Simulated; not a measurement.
**Equilibrium volume per atom of some solids**

Method: r²SCAN-D4 (PAW). References are measured values corrected to a static lattice or taken at low temperature (these still hold zero-point motion).

Values in Å³/atom.

```json
[
 {"solid": "hcp Hf", "reference": "22.30†", "r²SCAN-D4": "22.28", "error (%)": "-0.1"},
 {"solid": "hcp Re", "reference": "14.62†", "r²SCAN-D4": "14.63", "error (%)": "+0.1"},
 {"solid": "hcp Sc", "reference": "24.77†", "r²SCAN-D4": "24.76", "error (%)": "0.0"},
 {"solid": "hcp Ru", "reference": "13.45†", "r²SCAN-D4": "13.43", "error (%)": "-0.1"},
 {"solid": "hcp Os", "reference": "13.85†", "r²SCAN-D4": "13.95", "error (%)": "+0.7"},
 {"solid": "hcp Mg", "reference": "22.65†", "r²SCAN-D4": "22.48", "error (%)": "-0.8"},
 {"solid": "body-centred tetragonal In", "reference": "25.70†", "r²SCAN-D4": "25.86", "error (%)": "+0.6"},
 {"solid": "hcp Ti", "reference": "17.50†", "r²SCAN-D4": "17.24", "error (%)": "-1.5"},
 {"solid": "hcp Cd", "reference": "21.01†", "r²SCAN-D4": "21.55", "error (%)": "+2.6"},
 {"solid": "hcp Tl", "reference": "27.99†", "r²SCAN-D4": "29.63", "error (%)": "+5.9"},
 {"solid": "hcp Co", "reference": "10.96†", "r²SCAN-D4": "10.55", "error (%)": "-3.7"},
 {"solid": "hcp Zr", "reference": "23.18†", "r²SCAN-D4": "23.41", "error (%)": "+1.0"},
 {"solid": "hcp Y", "reference": "32.95†", "r²SCAN-D4": "33.29", "error (%)": "+1.0"},
 {"solid": "hcp Zn", "reference": "14.86†", "r²SCAN-D4": "14.19", "error (%)": "-4.5"}
]
```

Over these 14 solids the mean error is +0.1 %, the mean absolute error 1.6 % (median 0.9 %), and the worst case hcp Tl at +5.9 %; the value is too high in 7 of 14 cases.

All these references are brought to a static lattice.

Spin–orbit coupling is left out, also for the solids with elements from indium on (hcp Hf, hcp Re, hcp Os, body-centred tetragonal In, hcp Tl); its size isn't shown.

† marks references with one source in our tables, § those from which another value on file, of any temperature, differs by over 15 %.

Differences are worked out from the printed values.

Caveats: a distance lies near a switch of the dispersion term, which can move the cell (hcp Mg). The program's density-functional and Hartree–Fock values are scalar-relativistic unless marked +SOC, with PAW data made under PBE.

The program's runs of these crystals have no spin polarisation, but for hcp Co. A magnetic state wasn't tried for hcp Sc, hcp Ti, hcp Y with meta-GGA or hybrid levels, which favour moments.

Density-functional runs with spin start from parallel moments for hcp Co.

Not in this set, of the solids of all kinds but layered and molecular ones with a reference value in our tables and a result at some level: 222 for a reference at room or unstated temperature (Ag2O3 (Fdd2, No. 43), Ag2PdO2 (Immm, No. 71), AgF2 (Pbca, No. 61), chalcopyrite AgInTe2, AgTe4Au (P2/c, No. 13) and 217 more); 53 for a published cell of unstated conditions (Al2CdS4 (I-4, No. 82), Al2Cu (I4/mcm, No. 140), Al3Ni2 (P-3m1, No. 164), AlCl3 (C2/m, No. 12), AlCr2C (P6₃/mmc, No. 194) and 48 more); 10 for a cell known from the COD alone (corundum Cr2O3, rutile MgH2, V2O5 (Pmmn, No. 59, 14 atoms in the cell), C (R-3m, No. 166, 4 atoms in the cell; start COD 1000065), TiNCl (Pmmn, No. 59, 6 atoms in the cell; start COD 1537490) and 5 more); 5 for a high-temperature or high-pressure phase (corundum In2O3, rutile NbO2, quartz-high SiO2, wurtzite ZnS, ZrO2 (P4₂/nmc, No. 137)); 4 for no value at r²SCAN-D4 (not run, a failed fit, an unstable or unbound cell, or a value held back for tests); 1 for a magnetic order that the level lost (r²SCAN-D4) (antiferromagnetic (type II) rock-salt NiO). These can be a level's worst cases. At least 103 more with a reference value are held back for tests. The metals Ce to Yb are counted apart.

References as tabulated in Lejaeghere et al. (2013), arXiv:1204.2733.

The program is a code for electronic structure.
